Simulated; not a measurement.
# SiC+ (doublet): correlated methods under varied settings at distance Si1–C2 = 6.311 Å

What do other methods and options give for SiC+ (doublet) at this geometry, and how long do they take?

Computed with an electronic-structure code, Gaussian basis. Level: the settings change from run to run.

22 further runs of the same task are left out: 2 for a known fault of the program, 15 that didn't finish, 5 set aside as unsound or not needed.

## 1. The geometry

The geometry derives from a PBE0/def2-TZVP stationary point (not a proven minimum). One bond is set to the value named and the two fragments are kept rigid.

2 atoms, charge 1, spin multiplicity 2.

Atoms are counted from 1 here; the program's logs count them from 0.

No contacts short enough for the rule that draws bonds.

## 2. MRCISD+Q(3,4)/6-31G

Contents of in.yaml:

```yaml
crystal:
  periodic: [false, false, false]
  atoms:
    - {symbol: Si, position_ang: [0.000000, 0.000000, 0.000000]}
    - {symbol: C, position_ang: [0.000000, 0.000000, 6.311000]}
basis:
  gaussian: {orbitals: 6-31G}
total_charge: 1
magnetization: {spin_polarized: false, initial_magnetization: 1}
correlation: {method: fic_mrcisd_q, electrons: all, active_space: {window: {electrons: 3, orbitals: 4}}}
```

The run is started by

```bash
$ dft run in.yaml --threads 1 --pin off --events-out ev --progress --plain --max-ram 2393MiB
```

The program printed, shortened:

```text
Functional definition: HF
  name "HF"
  cite "Fock, Z. Phys. 61, 126 (1930) doi:10.1007/BF01340294"
  parent pbe
[...]
267 factors; integrals over basis functions are off by at most 1.4e-4 eV
[...]
mean field -8874.64441503 eV, -326.1371668022 hartree, gradient 2.1e-6 eV, S^2 0.750000; 23 other end points of the search recorded, 0 dependent functions left out
reference -8874.64441503 eV, -326.1371668022 hartree; 10, 9 occupied and 12, 13 virtual orbitals, 267 factors
state -8877.02259782 eV, -326.2245634078 hartree
contracted CI cycle   1: correlation 0.00000000 eV, 0.0000000000 hartree, residual 9.83e0 eV
contracted CI cycle   2: correlation -1.80677423 eV, -0.0663977282 hartree, residual 3.36e0 eV
contracted CI cycle   3: correlation -1.89879334 eV, -0.0697793682 hartree, residual 8.38e-1 eV
contracted CI cycle   4: correlation -1.90617669 eV, -0.0700507013 hartree, residual 1.96e-1 eV
contracted CI cycle   5: correlation -1.90671240 eV, -0.0700703883 hartree, residual 8.32e-2 eV
contracted CI cycle   6: correlation -1.90682927 eV, -0.0700746830 hartree, residual 3.26e-2 eV
contracted CI cycle   7: correlation -1.90684370 eV, -0.0700752134 hartree, residual 1.24e-2 eV
contracted CI cycle   8: correlation -1.90684581 eV, -0.0700752912 hartree, residual 3.48e-3 eV
contracted CI cycle   9: correlation -1.90684601 eV, -0.0700752984 hartree, residual 1.68e-3 eV
state -8877.02259782 eV, -326.2245634078 hartree; corrected -8879.05604510 eV, -326.2992912169 hartree
[...]
contracted CI cycle   1: correlation 0.00000000 eV, 0.0000000000 hartree, residual 9.91e0 eV
contracted CI cycle   2: correlation -1.68480499 eV, -0.0619154412 hartree, residual 3.14e0 eV
contracted CI cycle   3: correlation -1.77842877 eV, -0.0653560517 hartree, residual 9.42e-1 eV
contracted CI cycle   4: correlation -1.79037288 eV, -0.0657949897 hartree, residual 5.04e-1 eV
contracted CI cycle   5: correlation -1.80857025 eV, -0.0664637307 hartree, residual 7.15e-1 eV
contracted CI cycle   6: correlation -1.81480645 eV, -0.0666929068 hartree, residual 2.09e-1 eV
contracted CI cycle   7: correlation -1.81521214 eV, -0.0667078156 hartree, residual 5.75e-2 eV
contracted CI cycle   8: correlation -1.81526736 eV, -0.0667098451 hartree, residual 2.69e-2 eV
contracted CI cycle   9: correlation -1.81527850 eV, -0.0667102543 hartree, residual 1.18e-2 eV
contracted CI cycle  10: correlation -1.81528280 eV, -0.0667104126 hartree, residual 1.02e-2 eV
contracted CI cycle  11: correlation -1.81528392 eV, -0.0667104536 hartree, residual 3.25e-3 eV
contracted CI cycle  12: correlation -1.81528416 eV, -0.0667104625 hartree, residual 2.53e-3 eV
contracted CI cycle  13: correlation -1.81528426 eV, -0.0667104661 hartree, residual 9.88e-4 eV
state -8875.38112391 eV, -326.1642403544 hartree; corrected -8877.36240315 eV, -326.2370510233 hartree
state -8877.02259782 eV, -326.2245634078 hartree; corrected -8879.05604510 eV, -326.2992912169 hartree
[...]
the orbitals are reached from a further start. From the first start the search ends at -8877.02259704 eV, -326.2245633794 hartree
WARN: 1 active orbitals are nearly empty or full. The corrections depend on them more than the energy does, and are more stable in an active space without them
Total energy: -8879.05604510 eV, -326.2992912169 hartree
```

It took 4.6 s on 1 thread of AMD EPYC 7R43, shared host.

From the report: 24 determinants; active occupations 1.00, 1.00, 1.00, 0.00. The report marks this result as in doubt.

## 3. HF/6-31++G**

Contents of in.yaml:

```yaml
crystal:
  periodic: [false, false, false]
  atoms:
    - {symbol: Si, position_ang: [0.000000, 0.000000, 0.000000]}
    - {symbol: C, position_ang: [0.000000, 0.000000, 6.311000]}
basis:
  gaussian: {orbitals: "6-31++G**"}
total_charge: 1
magnetization: {spin_polarized: true, initial_magnetization: 1}
hamiltonian: {xc: hf}
accuracy: high
output: {forces: true, orbitals: {seedname: orbitals}}
```

Launched as before.

The program printed, shortened:

```text
Functional definition: HF
  name "HF"
  cite "Fock, Z. Phys. 61, 126 (1930) doi:10.1007/BF01340294"
  parent pbe
[...]
635 factors; integrals over basis functions are off by at most 3.5e-9 eV
[...]
mean field -8877.33933820 eV, -326.2362034023 hartree, gradient 7.3e-8 eV, S^2 1.764725; 12 other end points of the search recorded, 0 dependent functions left out
[...]
reference -8877.33933820 eV, -326.2362034023 hartree; 10, 9 occupied and 32, 33 virtual orbitals, 635 factors
Total energy: -8877.33933820 eV, -326.2362034023 hartree
Atom 0 at     0.000000     0.000000     0.000000 Å, force    -0.000000     0.000000     0.011374 eV/Å
Atom 1 at     0.000000     0.000000     6.311000 Å, force    -0.000000    -0.000000    -0.011374 eV/Å
Dipole moment:     0.000000    -0.000000    -1.854679 e Å
```

Wall time 3.1 s (1 thread of AMD EPYC 7R43, shared host).

From the report: ⟨S²⟩ of the determinant 1.765 (pure doublet: 0.75). The determinant is far from a pure spin state, so its energy mixes those of several spin states (harmless only where they are near-degenerate, as at dissociation).

## 4. NEVPT4(SD)(3,2)/cc-pVDZ

Contents of in.yaml:

```yaml
crystal:
  periodic: [false, false, false]
  atoms:
    - {symbol: Si, position_ang: [0.000000, 0.000000, 0.000000]}
    - {symbol: C, position_ang: [0.000000, 0.000000, 6.311000]}
basis:
  gaussian: {orbitals: cc-pVDZ}
total_charge: 1
magnetization: {spin_polarized: false, initial_magnetization: 1}
correlation: {method: fic_nevpt4_sd, electrons: valence, active_space: {window: {electrons: 3, orbitals: 2}, states: [{multiplicity: 2, weights: [1, 1]}]}}
```

Launched as before.

The program printed, shortened:

```text
Functional definition: HF
  name "HF"
  cite "Fock, Z. Phys. 61, 126 (1930) doi:10.1007/BF01340294"
  parent pbe
[...]
526 factors; integrals over basis functions are off by at most 4.3e-8 eV
[...]
mean field -8875.34841915 eV, -326.1630384765 hartree, gradient 1.7e-6 eV, S^2 0.750000; 23 other end points of the search recorded, 0 dependent functions left out
reference -8875.34841915 eV, -326.1630384765 hartree; 10, 9 occupied and 22, 23 virtual orbitals, 526 factors
state -8874.91191521 eV, -326.1469972528 hartree
state -8872.47147699 eV, -326.0573128022 hartree
state -8874.91191521 eV, -326.1469972528 hartree; corrected -8879.34972321 eV, -326.3100836886 hartree
state -8872.47147699 eV, -326.0573128022 hartree; corrected -8876.94563411 eV, -326.2217350436 hartree
Total energy: -8878.14767866 eV, -326.2659093661 hartree
```

It took 3 s on 1 thread of AMD EPYC 7R43, shared host.

From the report: 2 determinants; active occupations (of the averaged states) 1.50, 1.50.

## 5. CCSD(T) on ROHF/cc-pVDZ

Contents of in.yaml:

```yaml
crystal:
  periodic: [false, false, false]
  atoms:
    - {symbol: Si, position_ang: [0.000000, 0.000000, 0.000000]}
    - {symbol: C, position_ang: [0.000000, 0.000000, 6.311000]}
basis:
  gaussian: {orbitals: cc-pVDZ, fitting: {mean_field: def2-universal-jkfit}}
total_charge: 1
magnetization: {spin_polarized: false, initial_magnetization: 1}
correlation: {method: ccsd_t, electrons: outside_noble_gas, diis_vectors: 12}
scf: {lower_state_search: full}
```

The command is unchanged.

The program printed, shortened:

```text
Functional definition: HF
  name "HF"
  cite "Fock, Z. Phys. 61, 126 (1930) doi:10.1007/BF01340294"
  parent pbe
[...]
203 factors; integrals over basis functions are off by at most 3.7e-2 eV
[...]
mean field -8875.34852280 eV, -326.1630422856 hartree, gradient 7.2e-6 eV, S^2 0.750000; 34 other end points of the search recorded, 0 dependent functions left out
[...]
determinant -8875.34852280 eV, -326.1630422856 hartree, with singles and doubles -8879.62006002 eV, -326.3200183831 hartree
determinant -8875.33828367 eV, -326.1626660046 hartree, with singles and doubles -8879.66078184 eV, -326.3215148822 hartree
determinant -8875.27381971 eV, -326.1602969976 hartree, with singles and doubles -8879.61069614 eV, -326.3196742668 hartree
determinant -8875.27077049 eV, -326.1601849409 hartree, with singles and doubles -8879.60891492 eV, -326.3196088083 hartree
[...]
determinant -8871.84028932 eV, -326.0341170833 hartree, with singles and doubles -8879.54318901 eV, -326.3171934255 hartree
determinant -8871.84028932 eV, -326.0341170833 hartree, with singles and doubles -8881.30916268 eV, -326.3820917610 hartree
unrestricted determinant -8877.88923031 eV, -326.2564115644 hartree, S^2 1.7689
6 core orbitals not correlated: weight in the atoms' cores, before any rotation towards them, 1.000 or more for the frozen orbitals, at most 0.000 for the correlated occupied ones
reference -8873.62907684 eV, -326.0998538120 hartree; 4, 3 occupied and 22, 23 virtual orbitals, 203 factors
second order -4.90335634 eV of doubles, -0.09244305 eV of singles
cycle   1  -7.68170522 eV  change   -3.9e-6 eV  update   1.5e-6
[...]
cycle   3  -7.68170562 eV  change   -2.6e-6 eV  update   7.8e-7
perturbative correction -0.16463416 eV, -0.0060501937 hartree
WARN: these amplitudes may be one of several solutions (largest doubles amplitude 0.20, level shift 6.97 eV)
Total energy: -8881.47541662 eV, -326.3882014806 hartree
```

Wall time 7.5 s (1 thread of AMD EPYC 7R43, shared host).

From the report: correlation -7.8463 eV; T1 0.557; largest double amplitude 0.20. The report flags that the cluster equations may have other roots.

## 6. CASSCF(7,7)/cc-pVDZ

Contents of in.yaml:

```yaml
crystal:
  periodic: [false, false, false]
  atoms:
    - {symbol: Si, position_ang: [0.000000, 0.000000, 0.000000]}
    - {symbol: C, position_ang: [0.000000, 0.000000, 6.311000]}
basis:
  gaussian: {orbitals: cc-pVDZ, point_charges: [{charge: 1.00, position_ang: [2.888, -0.013, 0.214]}]}
total_charge: 1
magnetization: {spin_polarized: false, initial_magnetization: 1}
correlation: {active_space: {window: {electrons: 7, orbitals: 7}, states: [{multiplicity: 2, weights: [0.5, 0.5, 0.5, 0.5]}, {multiplicity: 4, weights: [1]}], root: 1}}
accuracy: high
scf: {lower_state_search: full}
```

The command is unchanged.

The program printed, shortened:

```text
Functional definition: HF
  name "HF"
  cite "Fock, Z. Phys. 61, 126 (1930) doi:10.1007/BF01340294"
  parent pbe
[...]
530 factors; integrals over basis functions are off by at most 3.1e-9 eV
[...]
mean field -8872.25498361 eV, -326.0493568173 hartree, gradient 2.2e-8 eV, S^2 0.750000; 30 other end points of the search recorded, 0 dependent functions left out
reference -8872.25498361 eV, -326.0493568173 hartree; 10, 9 occupied and 22, 23 virtual orbitals, 530 factors
state -8874.18921582 eV, -326.1204385400 hartree
state -8874.14300355 eV, -326.1187402702 hartree
state -8874.14283192 eV, -326.1187339631 hartree
state -8873.68077674 eV, -326.1017537482 hartree
state -8874.18905789 eV, -326.1204327359 hartree
Total energy: -8874.14300355 eV, -326.1187402702 hartree
```

It took 12 s on 1 thread of AMD EPYC 7R43, shared host.

From the report: 1,225 determinants; active occupations (of the averaged states) 2.00, 1.91, 1.16, 0.85, 0.68, 0.21, 0.21.

## 7. NEVPT2(5,5)/cc-pVDZ

Contents of in.yaml:

```yaml
crystal:
  periodic: [false, false, false]
  atoms:
    - {symbol: Si, position_ang: [0.000000, 0.000000, 0.000000]}
    - {symbol: C, position_ang: [0.000000, 0.000000, 6.311000]}
basis:
  gaussian: {orbitals: cc-pVDZ}
total_charge: 1
magnetization: {spin_polarized: false, initial_magnetization: 1}
correlation: {method: sc_nevpt2, electrons: outside_noble_gas, active_space: {window: {electrons: 5, orbitals: 5}}}
```

Same command.

The program printed, shortened:

```text
Functional definition: HF
  name "HF"
  cite "Fock, Z. Phys. 61, 126 (1930) doi:10.1007/BF01340294"
  parent pbe
[...]
318 factors; integrals over basis functions are off by at most 1.9e-4 eV
[...]
mean field -8875.34841515 eV, -326.1630383295 hartree, gradient 1.8e-6 eV, S^2 0.750000; 23 other end points of the search recorded, 0 dependent functions left out
reference -8875.34841515 eV, -326.1630383295 hartree; 10, 9 occupied and 22, 23 virtual orbitals, 318 factors
state -8878.16720844 eV, -326.2666270721 hartree
state -8878.16720844 eV, -326.2666270721 hartree; corrected -8880.47989568 eV, -326.3516167608 hartree
state -8876.09446358 eV, -326.1904551036 hartree
state -8876.09446358 eV, -326.1904551036 hartree; corrected -8878.34534206 eV, -326.2731733622 hartree
state -8878.16720844 eV, -326.2666270721 hartree; corrected -8880.47989568 eV, -326.3516167608 hartree
Total energy: -8880.47989568 eV, -326.3516167608 hartree
```

It took 5.5 s on 1 thread of AMD EPYC 7R43, shared host.

From the report: 24 determinants; active occupations 1.95, 1.00, 1.00, 1.00, 0.05.

## 8. BCCD/cc-pVDZ

Contents of in.yaml:

```yaml
crystal:
  periodic: [false, false, false]
  atoms:
    - {symbol: Si, position_ang: [0.000000, 0.000000, 0.000000]}
    - {symbol: C, position_ang: [0.000000, 0.000000, 6.311000]}
basis:
  gaussian: {orbitals: cc-pVDZ}
total_charge: 1
magnetization: {spin_polarized: true, initial_magnetization: 1}
hamiltonian: {xc: {name: r2SCAN}}
correlation: {method: bccd, electrons: outside_noble_gas}
```

Same command.

The program printed, shortened:

```text
Functional definition: r2SCAN
  name "r2SCAN"
  cite "Furness, Kaplan, Ning, Perdew & Sun, J. Phys. Chem. Lett. 11, 8208 (2020) doi:10.1021/acs.jpclett.0c02405"
  cite "Furness, Kaplan, Ning, Perdew & Sun, J. Phys. Chem. Lett. 11, 9248 (2020) doi:10.1021/acs.jpclett.0c03077"
  parent r2scan
[...]
318 factors; integrals over basis functions are off by at most 1.9e-4 eV
[...]
mean field -8894.57300174 eV, -326.8695288558 hartree, gradient 2.4e-6 eV, S^2 1.764299; 27 other end points of the search recorded, 0 dependent functions left out
6 core orbitals not correlated: weight in the atoms' cores, before any rotation towards them, 1.000 or more for the frozen orbitals, at most 0.000 for the correlated occupied ones
reference -8876.76789602 eV, -326.2152032894 hartree; 4, 3 occupied and 22, 23 virtual orbitals, 318 factors
second order -2.59374047 eV of doubles, -0.77554529 eV of singles
cycle   1  -3.66888216 eV  change    -1.2e0 eV  update   1.2e-1
[...]
cycle  18  -4.50725810 eV  change   -2.3e-7 eV  update   1.1e-6
WARN: these amplitudes may be one of several solutions (largest doubles amplitude 0.12, level shift 5.94 eV)
Total energy: -8881.27515412 eV, -326.3808419693 hartree
```

Run time: 1.7 min. Hardware: 1 thread of AMD EPYC 7R43, shared host.

From the report: ⟨S²⟩ of the determinant 1.764 (pure doublet: 0.75); correlation -4.5073 eV; largest double amplitude 0.12. The determinant is far from a pure spin state, so its energy mixes those of several spin states (harmless only where they are near-degenerate, as at dissociation). The report flags that the cluster equations may have other roots.

## 9. The runs in one table

Where basis and cores are those of an earlier FCI/cc-pVDZ run (-8881.3771 eV), and the state is the same kind, the miss against it is given. † marks a result that the program doubts.

```tsv
level	correlated	functions	energy (eV)	from FCI (meV)	time
MRCISD+Q(3,4)/6-31G †	all	22	-8879.0560		4.6 s
HF/6-31++G**		42	-8877.3393		3.1 s
NEVPT4(SD)(3,2)/cc-pVDZ (mean of several states)	valence	32	-8878.1477		3 s
CCSD(T) on ROHF/cc-pVDZ †	outside noble gas	32	-8881.4754	-98.4	7.5 s
CASSCF(7,7)/cc-pVDZ (excited root 1 of an average, beside a point charge)		32	-8874.1430		12 s
NEVPT2(5,5)/cc-pVDZ	outside noble gas	32	-8880.4799	897.2	5.5 s
BCCD/cc-pVDZ (on r2SCAN orbitals) †	outside noble gas	32	-8881.2752	101.9	1.7 min
```

## 10. Summary of results

| quantity | value |
| --- | --- |
| runs | 7 |
| quickest | NEVPT4(SD)(3,2)/cc-pVDZ (mean of several states), 3 s |
| slowest | BCCD/cc-pVDZ (on r2SCAN orbitals) †, 1.7 min |

Total energies in different bases, with other cores or another treatment of relativity can't be set against each other. BCCD/cc-pVDZ (on r2SCAN orbitals) † took 34 times as long as NEVPT4(SD)(3,2)/cc-pVDZ (mean of several states); the jobs differ in more than the method. Among the correlated runs with a miss given, it spans -98 to +897 meV. Cores frozen from Kohn-Sham orbitals shift the total energy.
